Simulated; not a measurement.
**CHB (triplet): B97M-V, PBE0 over a scan of the distance B1–C2, 6-31G**

Aim: run CHB (triplet) with these functionals over a scan of the distance B1–C2, and hold them against the top wave-function level at the same points.

Method: 6-31G, all electrons in the functionals; program: unnamed code, Gaussian basis.

Plan: B97M-V, PBE0, at 1.180 Å; 1.315 Å; 1.449 Å; 1.592 Å; 1.729 Å; 2.027 Å; 2.344 Å; 2.711 Å; 3.260 Å; 3.955 Å; 4.951 Å.

18 further runs of the same task are left out: 15 that didn't finish, 3 set aside as unsound or not needed.

**1. The system**

The geometry derives from a PBE0/def2-TZVP stationary point (not a proven minimum). One bond is set to the value named and the two fragments are kept rigid.

3 atoms, charge 0, spin multiplicity 3.

Atoms are counted from 1 here; the program's logs count them from 0.

Bond lengths: B1–C2 1.449 Å, B1–H3 1.179 Å. Angles: C2–B1–H3 180.0°.

Geometry (Å):

```xyz
3
CHB
B     0.0000    0.0000    0.0901
C     0.0000    0.0000   -1.3588
H     0.0000    0.0000    1.2688
```

No dispersion term is added; B97M-V holds VV10 nonlocal correlation.

The geometry shown and the zero of energy belong to the point 1.449 Å. The yardstick, FCI, and other wave-function levels (R restricted, U unrestricted, valence and pair active spaces) come from earlier runs.

**2. B97M-V, 1.180 Å**

in.yaml

```yaml
crystal:
  periodic: [false, false, false]
  atoms:
    - {symbol: B, position_ang: [0.000000, 0.000000, 0.000429]}
    - {symbol: C, position_ang: [0.000000, 0.000000, -1.179571]}
    - {symbol: H, position_ang: [0.000000, 0.000000, 1.179141]}
basis:
  gaussian: {orbitals: 6-31G}
magnetization: {spin_polarized: true, initial_magnetization: 2}
hamiltonian: {xc: {name: B97M-V}}
```

Run with:

```console
$ dft run in.yaml --threads 1 --pin off --events-out ev --progress --plain --max-ram 2393MiB
```

Log, shortened:

```text
Functional definition: B97M-V
  name "B97M-V"
  cite "Mardirossian & Head-Gordon, J. Chem. Phys. 142, 074111 (2015) doi:10.1063/1.4907719"
  cite "Becke, J. Chem. Phys. 107, 8554 (1997) doi:10.1063/1.475007"
  cite "Vydrov & Van Voorhis, J. Chem. Phys. 133, 244103 (2010) doi:10.1063/1.3521275"
  # Of w^i u^j: cxij and so on, Table III.
[...]
  gx(w, u) = cx00 + cx01*u + cx02*u^2 + (cx10 + cx11*u)*w
  gss(w, u) = css00 + css02*u^2 + css10*w + (css32*w^3 + css42*w^4)*u^2
  gos(w, u) = cos00 + cos01*u + cos03*u^3 + cos10*w + cos32*w^3*u^2
[...]
      + integral(e_c_pw_mod_opposite_spin*gos(b97_w_opposite, b97_u_opposite)) + vv10(b, c)
285 factors; integrals over basis functions are off by at most 1.9e-4 eV
[...]
mean field -1721.34526046 eV, -63.2582715521 hartree, gradient 5.1e-5 eV, S^2 2.013975; 6 other end points of the search recorded, 0 dependent functions left out
reference -1721.34528693 eV, -63.2582725251 hartree; 7, 5 occupied and 13, 15 virtual orbitals, 285 factors
Total energy: -1721.34528693 eV, -63.2582725251 hartree
```

Run time: 6.5 s. Hardware: 1 thread of Arm Neoverse V1, shared host.

From the report: ⟨S²⟩ of the determinant 2.014 (pure triplet: 2.00).

**3. B97M-V, 1.315 Å**

in.yaml

```yaml
crystal:
  periodic: [false, false, false]
  atoms:
    - {symbol: B, position_ang: [0.000000, 0.000000, 0.045429]}
    - {symbol: C, position_ang: [0.000000, 0.000000, -1.269571]}
    - {symbol: H, position_ang: [0.000000, 0.000000, 1.224141]}
basis:
  gaussian: {orbitals: 6-31G}
magnetization: {spin_polarized: true, initial_magnetization: 2}
hamiltonian: {xc: {name: B97M-V}}
```

Same command.

Log, shortened:

```text
Functional definition: B97M-V
  name "B97M-V"
  cite "Mardirossian & Head-Gordon, J. Chem. Phys. 142, 074111 (2015) doi:10.1063/1.4907719"
  cite "Becke, J. Chem. Phys. 107, 8554 (1997) doi:10.1063/1.475007"
  cite "Vydrov & Van Voorhis, J. Chem. Phys. 133, 244103 (2010) doi:10.1063/1.3521275"
  # Of w^i u^j: cxij and so on, Table III.
[...]
  gx(w, u) = cx00 + cx01*u + cx02*u^2 + (cx10 + cx11*u)*w
  gss(w, u) = css00 + css02*u^2 + css10*w + (css32*w^3 + css42*w^4)*u^2
  gos(w, u) = cos00 + cos01*u + cos03*u^3 + cos10*w + cos32*w^3*u^2
[...]
      + integral(e_c_pw_mod_opposite_spin*gos(b97_w_opposite, b97_u_opposite)) + vv10(b, c)
285 factors; integrals over basis functions are off by at most 2.0e-4 eV
[...]
mean field -1722.71831039 eV, -63.3087302063 hartree, gradient 3.2e-6 eV, S^2 2.023017; 7 other end points of the search recorded, 0 dependent functions left out
reference -1722.71833752 eV, -63.3087312035 hartree; 7, 5 occupied and 13, 15 virtual orbitals, 285 factors
Total energy: -1722.71833752 eV, -63.3087312035 hartree
```

Run time: 7.5 s. Hardware: 1 thread of Arm Neoverse V1, shared host.

From the report: ⟨S²⟩ of the determinant 2.023 (pure triplet: 2.00).

**4. B97M-V, 1.449 Å**

in.yaml

```yaml
crystal:
  periodic: [false, false, false]
  atoms:
    - {symbol: B, position_ang: [0.000000, 0.000000, 0.090069]}
    - {symbol: C, position_ang: [0.000000, 0.000000, -1.358850]}
    - {symbol: H, position_ang: [0.000000, 0.000000, 1.268781]}
basis:
  gaussian: {orbitals: 6-31G}
magnetization: {spin_polarized: true, initial_magnetization: 2}
hamiltonian: {xc: {name: B97M-V}}
```

The command is unchanged.

Log, shortened:

```text
Functional definition: B97M-V
  name "B97M-V"
  cite "Mardirossian & Head-Gordon, J. Chem. Phys. 142, 074111 (2015) doi:10.1063/1.4907719"
  cite "Becke, J. Chem. Phys. 107, 8554 (1997) doi:10.1063/1.475007"
  cite "Vydrov & Van Voorhis, J. Chem. Phys. 133, 244103 (2010) doi:10.1063/1.3521275"
  # Of w^i u^j: cxij and so on, Table III.
[...]
  gx(w, u) = cx00 + cx01*u + cx02*u^2 + (cx10 + cx11*u)*w
  gss(w, u) = css00 + css02*u^2 + css10*w + (css32*w^3 + css42*w^4)*u^2
  gos(w, u) = cos00 + cos01*u + cos03*u^3 + cos10*w + cos32*w^3*u^2
[...]
      + integral(e_c_pw_mod_opposite_spin*gos(b97_w_opposite, b97_u_opposite)) + vv10(b, c)
285 factors; integrals over basis functions are off by at most 2.2e-4 eV
[...]
mean field -1723.01100077 eV, -63.3194863794 hartree, gradient 3.2e-6 eV, S^2 2.008032; 6 other end points of the search recorded, 0 dependent functions left out
reference -1723.01102952 eV, -63.3194874359 hartree; 7, 5 occupied and 13, 15 virtual orbitals, 285 factors
Total energy: -1723.01102952 eV, -63.3194874359 hartree
```

It took 6 s on 1 thread of Arm Neoverse V1, shared host.

From the report: ⟨S²⟩ of the determinant 2.008 (pure triplet: 2.00).

**5. B97M-V, 1.592 Å**

in.yaml

```yaml
crystal:
  periodic: [false, false, false]
  atoms:
    - {symbol: B, position_ang: [0.000000, 0.000000, 0.137763]}
    - {symbol: C, position_ang: [0.000000, 0.000000, -1.454237]}
    - {symbol: H, position_ang: [0.000000, 0.000000, 1.316475]}
basis:
  gaussian: {orbitals: 6-31G}
magnetization: {spin_polarized: true, initial_magnetization: 2}
hamiltonian: {xc: {name: B97M-V}}
```

Same command.

Log, shortened:

```text
Functional definition: B97M-V
  name "B97M-V"
  cite "Mardirossian & Head-Gordon, J. Chem. Phys. 142, 074111 (2015) doi:10.1063/1.4907719"
  cite "Becke, J. Chem. Phys. 107, 8554 (1997) doi:10.1063/1.475007"
  cite "Vydrov & Van Voorhis, J. Chem. Phys. 133, 244103 (2010) doi:10.1063/1.3521275"
  # Of w^i u^j: cxij and so on, Table III.
[...]
  gx(w, u) = cx00 + cx01*u + cx02*u^2 + (cx10 + cx11*u)*w
  gss(w, u) = css00 + css02*u^2 + css10*w + (css32*w^3 + css42*w^4)*u^2
  gos(w, u) = cos00 + cos01*u + cos03*u^3 + cos10*w + cos32*w^3*u^2
[...]
      + integral(e_c_pw_mod_opposite_spin*gos(b97_w_opposite, b97_u_opposite)) + vv10(b, c)
285 factors; integrals over basis functions are off by at most 2.3e-4 eV
[...]
mean field -1722.82635906 eV, -63.3127009218 hartree, gradient 4.9e-5 eV, S^2 2.007433; 5 other end points of the search recorded, 0 dependent functions left out
reference -1722.82638847 eV, -63.3127020025 hartree; 7, 5 occupied and 13, 15 virtual orbitals, 285 factors
Total energy: -1722.82638847 eV, -63.3127020025 hartree
```

It took 3.2 s on 1 thread of Arm Neoverse V1, shared host.

From the report: ⟨S²⟩ of the determinant 2.007 (pure triplet: 2.00).

From 1.449 Å: +0.185 eV.

**6. B97M-V, 1.729 Å**

in.yaml

```yaml
crystal:
  periodic: [false, false, false]
  atoms:
    - {symbol: B, position_ang: [0.000000, 0.000000, 0.183429]}
    - {symbol: C, position_ang: [0.000000, 0.000000, -1.545571]}
    - {symbol: H, position_ang: [0.000000, 0.000000, 1.362141]}
basis:
  gaussian: {orbitals: 6-31G}
magnetization: {spin_polarized: true, initial_magnetization: 2}
hamiltonian: {xc: {name: B97M-V}}
```

The command is unchanged.

Log, shortened:

```text
Functional definition: B97M-V
  name "B97M-V"
  cite "Mardirossian & Head-Gordon, J. Chem. Phys. 142, 074111 (2015) doi:10.1063/1.4907719"
  cite "Becke, J. Chem. Phys. 107, 8554 (1997) doi:10.1063/1.475007"
  cite "Vydrov & Van Voorhis, J. Chem. Phys. 133, 244103 (2010) doi:10.1063/1.3521275"
  # Of w^i u^j: cxij and so on, Table III.
[...]
  gx(w, u) = cx00 + cx01*u + cx02*u^2 + (cx10 + cx11*u)*w
  gss(w, u) = css00 + css02*u^2 + css10*w + (css32*w^3 + css42*w^4)*u^2
  gos(w, u) = cos00 + cos01*u + cos03*u^3 + cos10*w + cos32*w^3*u^2
[...]
      + integral(e_c_pw_mod_opposite_spin*gos(b97_w_opposite, b97_u_opposite)) + vv10(b, c)
285 factors; integrals over basis functions are off by at most 2.4e-4 eV
[...]
mean field -1722.27402795 eV, -63.2924031278 hartree, gradient 5.4e-5 eV, S^2 2.006828; 0 other end points of the search recorded, 0 dependent functions left out
reference -1722.27405781 eV, -63.2924042254 hartree; 7, 5 occupied and 13, 15 virtual orbitals, 285 factors
Total energy: -1722.27405781 eV, -63.2924042254 hartree
```

Wall time 1.4 s (1 thread of Arm Neoverse V1, shared host).

From the report: ⟨S²⟩ of the determinant 2.007 (pure triplet: 2.00).

From 1.449 Å: +0.737 eV.

**7. B97M-V, 2.027 Å**

in.yaml

```yaml
crystal:
  periodic: [false, false, false]
  atoms:
    - {symbol: B, position_ang: [0.000000, 0.000000, 0.282763]}
    - {symbol: C, position_ang: [0.000000, 0.000000, -1.744237]}
    - {symbol: H, position_ang: [0.000000, 0.000000, 1.461475]}
basis:
  gaussian: {orbitals: 6-31G}
magnetization: {spin_polarized: true, initial_magnetization: 2}
hamiltonian: {xc: {name: B97M-V}}
```

The command is unchanged.

Log, shortened:

```text
Functional definition: B97M-V
  name "B97M-V"
  cite "Mardirossian & Head-Gordon, J. Chem. Phys. 142, 074111 (2015) doi:10.1063/1.4907719"
  cite "Becke, J. Chem. Phys. 107, 8554 (1997) doi:10.1063/1.475007"
  cite "Vydrov & Van Voorhis, J. Chem. Phys. 133, 244103 (2010) doi:10.1063/1.3521275"
  # Of w^i u^j: cxij and so on, Table III.
[...]
  gx(w, u) = cx00 + cx01*u + cx02*u^2 + (cx10 + cx11*u)*w
  gss(w, u) = css00 + css02*u^2 + css10*w + (css32*w^3 + css42*w^4)*u^2
  gos(w, u) = cos00 + cos01*u + cos03*u^3 + cos10*w + cos32*w^3*u^2
[...]
      + integral(e_c_pw_mod_opposite_spin*gos(b97_w_opposite, b97_u_opposite)) + vv10(b, c)
285 factors; integrals over basis functions are off by at most 2.5e-4 eV
[...]
mean field -1720.76651434 eV, -63.2370030247 hartree, gradient 1.9e-5 eV, S^2 2.005464; 0 other end points of the search recorded, 0 dependent functions left out
reference -1720.76654469 eV, -63.2370041400 hartree; 7, 5 occupied and 13, 15 virtual orbitals, 285 factors
Total energy: -1720.76654469 eV, -63.2370041400 hartree
```

Run time: 1.6 s. Hardware: 1 thread of Arm Neoverse V1, shared host.

From the report: ⟨S²⟩ of the determinant 2.005 (pure triplet: 2.00).

From 1.449 Å: +2.244 eV.

**8. B97M-V, 2.344 Å**

in.yaml

```yaml
crystal:
  periodic: [false, false, false]
  atoms:
    - {symbol: B, position_ang: [0.000000, 0.000000, 0.388429]}
    - {symbol: C, position_ang: [0.000000, 0.000000, -1.955571]}
    - {symbol: H, position_ang: [0.000000, 0.000000, 1.567141]}
basis:
  gaussian: {orbitals: 6-31G}
magnetization: {spin_polarized: true, initial_magnetization: 2}
hamiltonian: {xc: {name: B97M-V}}
```

Same command.

Log, shortened:

```text
Functional definition: B97M-V
  name "B97M-V"
  cite "Mardirossian & Head-Gordon, J. Chem. Phys. 142, 074111 (2015) doi:10.1063/1.4907719"
  cite "Becke, J. Chem. Phys. 107, 8554 (1997) doi:10.1063/1.475007"
  cite "Vydrov & Van Voorhis, J. Chem. Phys. 133, 244103 (2010) doi:10.1063/1.3521275"
  # Of w^i u^j: cxij and so on, Table III.
[...]
  gx(w, u) = cx00 + cx01*u + cx02*u^2 + (cx10 + cx11*u)*w
  gss(w, u) = css00 + css02*u^2 + css10*w + (css32*w^3 + css42*w^4)*u^2
  gos(w, u) = cos00 + cos01*u + cos03*u^3 + cos10*w + cos32*w^3*u^2
[...]
      + integral(e_c_pw_mod_opposite_spin*gos(b97_w_opposite, b97_u_opposite)) + vv10(b, c)
285 factors; integrals over basis functions are off by at most 2.5e-4 eV
[...]
mean field -1719.46398017 eV, -63.1891357767 hartree, gradient 9.5e-6 eV, S^2 2.012347; 6 other end points of the search recorded, 0 dependent functions left out
reference -1719.46401057 eV, -63.1891368938 hartree; 7, 5 occupied and 13, 15 virtual orbitals, 285 factors
Total energy: -1719.46401057 eV, -63.1891368938 hartree
```

Wall time 3.5 s (1 thread of Arm Neoverse V1, shared host).

From the report: ⟨S²⟩ of the determinant 2.012 (pure triplet: 2.00).

From 1.449 Å: +3.547 eV.

**9. B97M-V, 2.711 Å**

in.yaml

```yaml
crystal:
  periodic: [false, false, false]
  atoms:
    - {symbol: B, position_ang: [0.000000, 0.000000, 0.510763]}
    - {symbol: C, position_ang: [0.000000, 0.000000, -2.200237]}
    - {symbol: H, position_ang: [0.000000, 0.000000, 1.689475]}
basis:
  gaussian: {orbitals: 6-31G}
magnetization: {spin_polarized: true, initial_magnetization: 2}
hamiltonian: {xc: {name: B97M-V}}
```

The command is unchanged.

Log, shortened:

```text
Functional definition: B97M-V
  name "B97M-V"
  cite "Mardirossian & Head-Gordon, J. Chem. Phys. 142, 074111 (2015) doi:10.1063/1.4907719"
  cite "Becke, J. Chem. Phys. 107, 8554 (1997) doi:10.1063/1.475007"
  cite "Vydrov & Van Voorhis, J. Chem. Phys. 133, 244103 (2010) doi:10.1063/1.3521275"
  # Of w^i u^j: cxij and so on, Table III.
[...]
  gx(w, u) = cx00 + cx01*u + cx02*u^2 + (cx10 + cx11*u)*w
  gss(w, u) = css00 + css02*u^2 + css10*w + (css32*w^3 + css42*w^4)*u^2
  gos(w, u) = cos00 + cos01*u + cos03*u^3 + cos10*w + cos32*w^3*u^2
[...]
      + integral(e_c_pw_mod_opposite_spin*gos(b97_w_opposite, b97_u_opposite)) + vv10(b, c)
285 factors; integrals over basis functions are off by at most 2.6e-4 eV
[...]
mean field -1718.61693637 eV, -63.1580074911 hartree, gradient 2.2e-5 eV, S^2 2.022756; 6 other end points of the search recorded, 0 dependent functions left out
reference -1718.61696713 eV, -63.1580086217 hartree; 7, 5 occupied and 13, 15 virtual orbitals, 285 factors
Total energy: -1718.61696713 eV, -63.1580086217 hartree
```

Wall time 3.7 s (1 thread of Arm Neoverse V1, shared host).

From the report: ⟨S²⟩ of the determinant 2.023 (pure triplet: 2.00).

From 1.449 Å: +4.394 eV.

**10. B97M-V, 3.260 Å**

in.yaml

```yaml
crystal:
  periodic: [false, false, false]
  atoms:
    - {symbol: B, position_ang: [0.000000, 0.000000, -0.693763]}
    - {symbol: C, position_ang: [0.000000, 0.000000, 2.566237]}
    - {symbol: H, position_ang: [0.000000, 0.000000, -1.872475]}
basis:
  gaussian: {orbitals: 6-31G}
magnetization: {spin_polarized: true, initial_magnetization: 2}
hamiltonian: {xc: {name: B97M-V}}
```

The command is unchanged.

Log, shortened:

```text
Functional definition: B97M-V
  name "B97M-V"
  cite "Mardirossian & Head-Gordon, J. Chem. Phys. 142, 074111 (2015) doi:10.1063/1.4907719"
  cite "Becke, J. Chem. Phys. 107, 8554 (1997) doi:10.1063/1.475007"
  cite "Vydrov & Van Voorhis, J. Chem. Phys. 133, 244103 (2010) doi:10.1063/1.3521275"
  # Of w^i u^j: cxij and so on, Table III.
[...]
  gx(w, u) = cx00 + cx01*u + cx02*u^2 + (cx10 + cx11*u)*w
  gss(w, u) = css00 + css02*u^2 + css10*w + (css32*w^3 + css42*w^4)*u^2
  gos(w, u) = cos00 + cos01*u + cos03*u^3 + cos10*w + cos32*w^3*u^2
[...]
      + integral(e_c_pw_mod_opposite_spin*gos(b97_w_opposite, b97_u_opposite)) + vv10(b, c)
285 factors; integrals over basis functions are off by at most 2.6e-4 eV
[...]
mean field -1718.10044679 eV, -63.1390268492 hartree, gradient 7.7e-6 eV, S^2 2.029776; 13 other end points of the search recorded, 0 dependent functions left out
reference -1718.10047910 eV, -63.1390280366 hartree; 7, 5 occupied and 13, 15 virtual orbitals, 285 factors
Total energy: -1718.10047910 eV, -63.1390280366 hartree
```

It took 9 s on 1 thread of Arm Neoverse V1, shared host.

From the report: ⟨S²⟩ of the determinant 2.030 (pure triplet: 2.00).

From 1.449 Å: +4.911 eV.

**11. B97M-V, 3.955 Å**

in.yaml

```yaml
crystal:
  periodic: [false, false, false]
  atoms:
    - {symbol: B, position_ang: [0.000000, 0.000000, 0.925429]}
    - {symbol: C, position_ang: [0.000000, 0.000000, -3.029571]}
    - {symbol: H, position_ang: [0.000000, 0.000000, 2.104141]}
basis:
  gaussian: {orbitals: 6-31G}
magnetization: {spin_polarized: true, initial_magnetization: 2}
hamiltonian: {xc: {name: B97M-V}}
```

Same command.

Log, shortened:

```text
Functional definition: B97M-V
  name "B97M-V"
  cite "Mardirossian & Head-Gordon, J. Chem. Phys. 142, 074111 (2015) doi:10.1063/1.4907719"
  cite "Becke, J. Chem. Phys. 107, 8554 (1997) doi:10.1063/1.475007"
  cite "Vydrov & Van Voorhis, J. Chem. Phys. 133, 244103 (2010) doi:10.1063/1.3521275"
  # Of w^i u^j: cxij and so on, Table III.
[...]
  gx(w, u) = cx00 + cx01*u + cx02*u^2 + (cx10 + cx11*u)*w
  gss(w, u) = css00 + css02*u^2 + css10*w + (css32*w^3 + css42*w^4)*u^2
  gos(w, u) = cos00 + cos01*u + cos03*u^3 + cos10*w + cos32*w^3*u^2
[...]
      + integral(e_c_pw_mod_opposite_spin*gos(b97_w_opposite, b97_u_opposite)) + vv10(b, c)
285 factors; integrals over basis functions are off by at most 2.6e-4 eV
[...]
mean field -1717.84988226 eV, -63.1298187725 hartree, gradient 3.2e-6 eV, S^2 2.065036; 13 other end points of the search recorded, 0 dependent functions left out
reference -1717.84991628 eV, -63.1298200228 hartree; 7, 5 occupied and 13, 15 virtual orbitals, 285 factors
Total energy: -1717.84991628 eV, -63.1298200228 hartree
```

It took 8.5 s on 1 thread of Arm Neoverse V1, shared host.

From the report: ⟨S²⟩ of the determinant 2.065 (pure triplet: 2.00).

From 1.449 Å: +5.161 eV.

**12. B97M-V, 4.951 Å**

in.yaml

```yaml
crystal:
  periodic: [false, false, false]
  atoms:
    - {symbol: B, position_ang: [0.000000, 0.000000, 1.257429]}
    - {symbol: C, position_ang: [0.000000, 0.000000, -3.693571]}
    - {symbol: H, position_ang: [0.000000, 0.000000, 2.436141]}
basis:
  gaussian: {orbitals: 6-31G}
magnetization: {spin_polarized: true, initial_magnetization: 2}
hamiltonian: {xc: {name: B97M-V}}
```

The command is unchanged.

Log, shortened:

```text
Functional definition: B97M-V
  name "B97M-V"
  cite "Mardirossian & Head-Gordon, J. Chem. Phys. 142, 074111 (2015) doi:10.1063/1.4907719"
  cite "Becke, J. Chem. Phys. 107, 8554 (1997) doi:10.1063/1.475007"
  cite "Vydrov & Van Voorhis, J. Chem. Phys. 133, 244103 (2010) doi:10.1063/1.3521275"
  # Of w^i u^j: cxij and so on, Table III.
[...]
  gx(w, u) = cx00 + cx01*u + cx02*u^2 + (cx10 + cx11*u)*w
  gss(w, u) = css00 + css02*u^2 + css10*w + (css32*w^3 + css42*w^4)*u^2
  gos(w, u) = cos00 + cos01*u + cos03*u^3 + cos10*w + cos32*w^3*u^2
[...]
      + integral(e_c_pw_mod_opposite_spin*gos(b97_w_opposite, b97_u_opposite)) + vv10(b, c)
285 factors; integrals over basis functions are off by at most 2.6e-4 eV
[...]
mean field -1717.74517135 eV, -63.1259707175 hartree, gradient 4.4e-6 eV, S^2 2.079689; 12 other end points of the search recorded, 0 dependent functions left out
reference -1717.74520962 eV, -63.1259721240 hartree; 7, 5 occupied and 13, 15 virtual orbitals, 285 factors
Total energy: -1717.74520962 eV, -63.1259721240 hartree
```

Run time: 11 s. Hardware: 1 thread of Arm Neoverse V1, shared host.

From the report: ⟨S²⟩ of the determinant 2.080 (pure triplet: 2.00).

From 1.449 Å: +5.266 eV.

**13. PBE0, 1.180 Å**

in.yaml

```yaml
crystal:
  periodic: [false, false, false]
  atoms:
    - {symbol: B, position_ang: [0.000000, 0.000000, 0.000429]}
    - {symbol: C, position_ang: [0.000000, 0.000000, -1.179571]}
    - {symbol: H, position_ang: [0.000000, 0.000000, 1.179141]}
basis:
  gaussian: {orbitals: 6-31G}
magnetization: {spin_polarized: true, initial_magnetization: 2}
hamiltonian: {xc: {name: PBE0}}
output: {forces: true, orbitals: {seedname: orbitals}}
```

The command is unchanged.

Log, shortened:

```text
Functional definition: PBE0
  name "PBE0"
  cite "Adamo & Barone, J. Chem. Phys. 110, 6158 (1999) doi:10.1063/1.478522"
  cite "Perdew, Burke & Ernzerhof, Phys. Rev. Lett. 77, 3865 (1996) doi:10.1103/PhysRevLett.77.3865"
  parent pbe
[...]
285 factors; integrals over basis functions are off by at most 1.9e-4 eV
[...]
mean field -1718.66598784 eV, -63.1598100996 hartree, gradient 3.4e-5 eV, S^2 2.011342; 1 other end points of the search recorded, 0 dependent functions left out
[...]
reference -1718.66600212 eV, -63.1598106244 hartree; 7, 5 occupied and 13, 15 virtual orbitals, 285 factors
Total energy: -1718.66600212 eV, -63.1598106244 hartree
Atom 0 at     0.000000     0.000000     0.000429 Å, force    -0.000000     0.000000    18.084106 eV/Å
Atom 1 at     0.000000     0.000000    -1.179571 Å, force     0.000000    -0.000000   -17.804623 eV/Å
Atom 2 at     0.000000     0.000000     1.179141 Å, force     0.000000    -0.000000    -0.279483 eV/Å
Dipole moment:     0.000000    -0.000000     0.062406 e Å
```

Run time: 0.51 s. Hardware: 1 thread of Arm Neoverse V1, shared host.

From the report: ⟨S²⟩ of the determinant 2.011 (pure triplet: 2.00).

**14. PBE0, 1.315 Å**

in.yaml

```yaml
crystal:
  periodic: [false, false, false]
  atoms:
    - {symbol: B, position_ang: [0.000000, 0.000000, 0.045429]}
    - {symbol: C, position_ang: [0.000000, 0.000000, -1.269571]}
    - {symbol: H, position_ang: [0.000000, 0.000000, 1.224141]}
basis:
  gaussian: {orbitals: 6-31G}
magnetization: {spin_polarized: true, initial_magnetization: 2}
hamiltonian: {xc: {name: PBE0}}
output: {orbitals: {seedname: orbitals}}
```

The command is unchanged.

Log, shortened:

```text
Functional definition: PBE0
  name "PBE0"
  cite "Adamo & Barone, J. Chem. Phys. 110, 6158 (1999) doi:10.1063/1.478522"
  cite "Perdew, Burke & Ernzerhof, Phys. Rev. Lett. 77, 3865 (1996) doi:10.1103/PhysRevLett.77.3865"
  parent pbe
[...]
285 factors; integrals over basis functions are off by at most 2.0e-4 eV
[...]
mean field -1720.01647269 eV, -63.2094395022 hartree, gradient 1.5e-5 eV, S^2 2.020850; 4 other end points of the search recorded, 0 dependent functions left out
reference -1720.01648750 eV, -63.2094400467 hartree; 7, 5 occupied and 13, 15 virtual orbitals, 285 factors
Total energy: -1720.01648750 eV, -63.2094400467 hartree
```

It took 1 s on 1 thread of Arm Neoverse V1, shared host.

From the report: ⟨S²⟩ of the determinant 2.021 (pure triplet: 2.00).

[end of part 1 of 2]
